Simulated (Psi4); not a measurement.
HLi, triplet, at the geometry of the source list (a higher spin typed on purpose: for a closed-shell molecule this is an excited state), atoms displaced at random by about 0.03 Å a coordinate; R2SCAN/6-31G, gradient in Psi4.

Input for Psi4:
```
memory 2 GB

molecule mol {
0 3
  Li    0.426401    0.074292   -0.549520
  H    -0.408679   -0.113009    0.515904
symmetry c1
no_reorient
no_com
}

set basis 6-31g
set reference uks

gradient('r2scan')
print_variables()
```

Output, abridged:

```
gradient() will perform analytic gradient computation.

   => Loading Basis Set <=

    Name: 6-31G
    Role: ORBITAL
    Keyword: BASIS

         ---------------------------------------------------------
                                   SCF
               by Justin Turney, Rob Parrish, Andy Simmonett
                          and Daniel G. A. Smith
                              UKS Reference
         ---------------------------------------------------------

  ==> Geometry <==

    Molecular point group: c1
    Full point group: C1

    Geometry (in Angstrom), charge = 0, multiplicity = 3:

       Center              X                  Y                   Z               Mass
    ------------   -----------------  -----------------  -----------------  -----------------
         LI           0.426401000000     0.074292000000    -0.549520000000     7.016003436600
         H           -0.408679000000    -0.113009000000     0.515904000000     1.007825032230

  Running in c1 symmetry.

  Rotational constants: A =  10234.29026  B =      4.34387  C =      4.34203 [cm^-1]
  Rotational constants: A = 306816303.19442  B = 130225.97752  C = 130170.72749 [MHz]
  Nuclear repulsion =    1.161673571710056

  Charge       = 0
  Multiplicity = 3
  Electrons    = 4
  Nalpha       = 3
  Nbeta        = 1

  ==> Algorithm <==

  SCF Algorithm Type is DF.
  DIIS enabled.
  MOM disabled.
  Fractional occupation disabled.
  Guess Type is SAD.
  Energy threshold   = 1.00e-08
  Density threshold  = 1.00e-08
  Integral threshold = 1.00e-12

  ==> Primary Basis <==

  Basis Set: 6-31G
    Blend: 6-31G
    Number of shells: 7
    Number of basis functions: 11
    Number of Cartesian functions: 11
    Spherical Harmonics?: false
    Max angular momentum: 1

  ==> DFT Potential <==

   => LibXC <=

    Version 7.1.2
    S. Lehtola, C. Steigemann, M. J. T. Oliveira, and M. A. L. Marques,  SoftwareX 7, 1–5 (2018) (10.1016/j.softx.2017.11.002)

   => Composite Functional: R2SCAN <=

    r2SCAN Meta-GGA XC Functional  (0.1021/acs.jpclett.0c02405)
    J. W. Furness, A. D. Kaplan, J. Ning, J. P. Perdew, J. Sun  J. Phys. Chem. Lett.  11, 8208–8215, 2020

    Deriv               =              1
    GGA                 =           TRUE
    Meta                =           TRUE

    Exchange Hybrid     =          FALSE
    MP2 Hybrid          =          FALSE

   => Exchange Functionals <=

    1.0000   XC_MGGA_X_R2SCAN

   => Correlation Functionals <=

    1.0000   XC_MGGA_C_R2SCAN

   => LibXC Density Thresholds  <==

    XC_MGGA_C_R2SCAN:  1.00E-15
    XC_MGGA_X_R2SCAN:  1.00E-11

   => Molecular Quadrature <=

    Radial Scheme          =       TREUTLER
    Pruning Scheme         =           NONE
    Nuclear Scheme         =       TREUTLER

    Blocking Scheme        =         OCTREE
    BS radius alpha        =              1
    Pruning alpha          =              1
    Radial Points          =             75
    Spherical Points       =            302
    Total Points           =          43687
    Total Blocks           =            387
    Max Points             =            255
    Max Functions          =             11
    Weights Tolerance      =       1.00E-15

   => Loading Basis Set <=

    Name: (6-31G AUX)
    Role: JKFIT
    Keyword: DF_BASIS_SCF

  ==> Integral Setup <==

  SCF_SUBTYPE=INCORE selected. In-core MEM_DF algorithm will be used.
  Using in-core AOs.

  ==> MemDFJK: Density-Fitted J/K Matrices <==

    J tasked:                   Yes
    K tasked:                    No
    wK tasked:                   No
    Algorithm:                 Core
    Schwarz Cutoff:           1E-12
    Mask sparsity (%):       0.0000
    Fitting Condition:        1E-10

   => Auxiliary Basis Set <=

  Basis Set: (6-31G AUX)
    Blend: CC-PVDZ-JKFIT + DEF2-UNIVERSAL-JKFIT
    Number of shells: 26
    Number of basis functions: 85
    Number of Cartesian functions: 85
    Spherical Harmonics?: false
    Max angular momentum: 3

  Minimum eigenvalue in the overlap matrix is 5.6656572048E-02.
  Reciprocal condition number of the overlap matrix is 1.8786527967E-02.
    Using symmetric orthogonalization.

  ==> Pre-Iterations <==

  SCF Guess: Superposition of Atomic Densities via on-the-fly atomic UHF (no occupation information).

   -------------------------
    Irrep   Nso     Nmo
   -------------------------
     A         11      11
   -------------------------
    Total      11      11
   -------------------------

  ==> Iterations <==

                           Total Energy        Delta E     RMS |[F,P]|

   @DF-UKS iter SAD:    -7.88070248337352   -7.88070e+00   0.00000e+00
   @DF-UKS iter   1:    -7.91799223612473   -3.72898e-02   4.79235e-03 DIIS/ADIIS
   @DF-UKS iter   2:    -7.92238860601876   -4.39637e-03   3.78887e-04 DIIS/ADIIS
   @DF-UKS iter   3:    -7.92242008808230   -3.14821e-05   4.07478e-05 DIIS
   @DF-UKS iter   4:    -7.92242062771756   -5.39635e-07   3.36990e-06 DIIS
   @DF-UKS iter   5:    -7.92242063172067   -4.00311e-09   2.57760e-07 DIIS
   @DF-UKS iter   6:    -7.92242063173692   -1.62546e-11   1.69675e-08 DIIS
   @DF-UKS iter   7:    -7.92242063173189    5.02975e-12   1.07450e-09 DIIS
  Energy and wave function converged.

  ==> Post-Iterations <==

   Electrons on quadrature grid:
      Nalpha   =    3.0000000027 ; deviation = 2.674e-09
      Nbeta    =    1.0000000002 ; deviation = 1.987e-10
      Ntotal   =    4.0000000029 ; deviation = 2.873e-09

   @Spin Contamination Metric:   7.292316776E-06
   @S^2 Expected:                2.000000000E+00
   @S^2 Observed:                2.000007292E+00
   @S   Expected:                1.000000000E+00
   @S   Observed:                1.000000000E+00

    Orbital Energies [Eh]
    ---------------------

    Alpha Occupied:

[...]
    Alpha Virtual:

[...]
    Beta Occupied:

       1A     -1.968629

    Beta Virtual:

[...]
      11A      1.557303

    Final Occupation by Irrep:
              A
    DOCC [     1 ]
    SOCC [     2 ]
    NA   [     3 ]
    NB   [     1 ]

  @DF-UKS Final Energy:    -7.92242063173189

   => Energetics <=

    Nuclear Repulsion Energy =              1.1616735717100561
    One-Electron Energy =                 -12.2503958919709213
    Two-Electron Energy =                   5.3480891028112030
    DFT Exchange-Correlation Energy =      -2.1817874142822316
    Empirical Dispersion Energy =           0.0000000000000000
    VV10 Nonlocal Energy =                  0.0000000000000000
    Total Energy =                         -7.9224206317318941

  UHF NO Occupations:
  HONO-2 :    1  A 1.9999964
  HONO-1 :    2  A 1.0000000
  HONO-0 :    3  A 1.0000000
  LUNO+0 :    4  A 0.0000036
  LUNO+1 :    5  A 0.0000000
  LUNO+2 :    6  A 0.0000000
  LUNO+3 :    7  A 0.0000000

Computation Completed

Properties will be evaluated at   0.000000,   0.000000,   0.000000 [a0]

Properties computed using the SCF density matrix

 Multipole Moments:

 ------------------------------------------------------------------------------------
     Multipole            Electronic (a.u.)      Nuclear  (a.u.)        Total (a.u.)
 ------------------------------------------------------------------------------------

 L = 1.  Multiply by 2.5417464519 to convert [e a0] to [Debye]
 Dipole X            :         -2.6497231            1.6450519           -1.0046712
 Dipole Y            :         -0.4329573            0.2076185           -0.2253388
 Dipole Z            :          3.4222039           -2.1404096            1.2817943
 Magnitude           :                                                    1.6441223

 ------------------------------------------------------------------------------------

         ------------------------------------------------------------
                                   SCF GRAD
                          Rob Parrish, Justin Turney,
                       Andy Simmonett, and Alex Sokolov
         ------------------------------------------------------------

  ==> Geometry <==

    Molecular point group: c1
    Full point group: C1

    Geometry (in Angstrom), charge = 0, multiplicity = 3:

       Center              X                  Y                   Z               Mass
    ------------   -----------------  -----------------  -----------------  -----------------
         LI           0.426401000000     0.074292000000    -0.549520000000     7.016003436600
         H           -0.408679000000    -0.113009000000     0.515904000000     1.007825032230

  Nuclear repulsion =    1.161673571710056

  ==> Basis Set <==

  Basis Set: 6-31G
    Blend: 6-31G
    Number of shells: 7
    Number of basis functions: 11
    Number of Cartesian functions: 11
    Spherical Harmonics?: false
    Max angular momentum: 1

  ==> DFJKGrad: Density-Fitted SCF Gradients <==

    Gradient:                    1
    J tasked:                  Yes
    K tasked:                   No
    wK tasked:                  No
    Integrals threads:           1
    Schwarz Cutoff:          1E-12
    Fitting Condition:       1E-10

   => Auxiliary Basis Set <=

  Basis Set: (6-31G AUX)
    Blend: CC-PVDZ-JKFIT + DEF2-UNIVERSAL-JKFIT
    Number of shells: 26
    Number of basis functions: 85
    Number of Cartesian functions: 85
    Spherical Harmonics?: false
    Max angular momentum: 3

  ==> DFT Potential <==

   => LibXC <=

    Version 7.1.2
    S. Lehtola, C. Steigemann, M. J. T. Oliveira, and M. A. L. Marques,  SoftwareX 7, 1–5 (2018) (10.1016/j.softx.2017.11.002)

   => Composite Functional: R2SCAN <=

    r2SCAN Meta-GGA XC Functional  (0.1021/acs.jpclett.0c02405)
    J. W. Furness, A. D. Kaplan, J. Ning, J. P. Perdew, J. Sun  J. Phys. Chem. Lett.  11, 8208–8215, 2020

    Deriv               =              1
    GGA                 =           TRUE
    Meta                =           TRUE

    Exchange Hybrid     =          FALSE
    MP2 Hybrid          =          FALSE

   => Exchange Functionals <=

    1.0000   XC_MGGA_X_R2SCAN

   => Correlation Functionals <=

    1.0000   XC_MGGA_C_R2SCAN

   => LibXC Density Thresholds  <==

    XC_MGGA_C_R2SCAN:  1.00E-15
    XC_MGGA_X_R2SCAN:  1.00E-11

   => Molecular Quadrature <=

    Radial Scheme          =       TREUTLER
    Pruning Scheme         =           NONE
    Nuclear Scheme         =       TREUTLER

    Blocking Scheme        =         OCTREE
    BS radius alpha        =              1
    Pruning alpha          =              1
    Radial Points          =             75
    Spherical Points       =            302
    Total Points           =          43687
    Total Blocks           =            387
    Max Points             =            255
    Max Functions          =             11
    Weights Tolerance      =       1.00E-15

  -Total Gradient:
     Atom            X                  Y                   Z
    ------   -----------------  -----------------  -----------------
       1       -0.042418261741    -0.009514037973     0.054118688187
       2        0.042422692560     0.009515031766    -0.054124341179

  Variable Map:
  ----------------------------------------------------------------------------
[...]
  Array Variable Map:
  ----------------------------------------------------------------------------
[...]
[...]
```
